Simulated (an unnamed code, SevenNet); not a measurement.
For chalcopyrite ZnSiP2, the machine-learned potential SevenNet-0 (trained on PBE and PBE+U data) gives:

| Quantity | Value |
|---|---|
| lattice parameter a | 5.418 Å |
| c axis length | 10.540 Å |
| elastic constant C11 | 98.5 GPa |
| elastic constant C44 | 33.3 GPa |
| polycrystal shear modulus | 25.6 GPa |

What does r²SCAN (unnamed code, plane waves, PAW) give for the same quantities?


- lattice constant a: 5.377 Å (drops by 0.8 %)
- lattice parameter c: 10.468 Å (shrinks by 0.7 %)
- elastic constant C11: 149 GPa (goes up by 51 %)
- elastic constant C44: 77.5 GPa (goes up by 130 %)
- Voigt–Reuss–Hill shear modulus: 59.9 GPa (rises by 130 %)

For comparison: lattice constant a 5.399 Å (measured, 293 K, not corrected to a static lattice; as tabulated in Martinez et al. (2015), arXiv:1506.05371); lattice parameter c 10.450 Å (measured, 293 K, no zero-point or thermal correction; as tabulated in Martinez et al. (2015), arXiv:1506.05371).

Changes are worked out from the printed values.

Unless a cell is named, each level is at its own relaxed cell (SevenNet-0 19.34, r²SCAN 18.92 Å³/atom).

The unnamed code's density-functional and Hartree–Fock values are scalar-relativistic unless marked +SOC, with PAW data made under PBE.
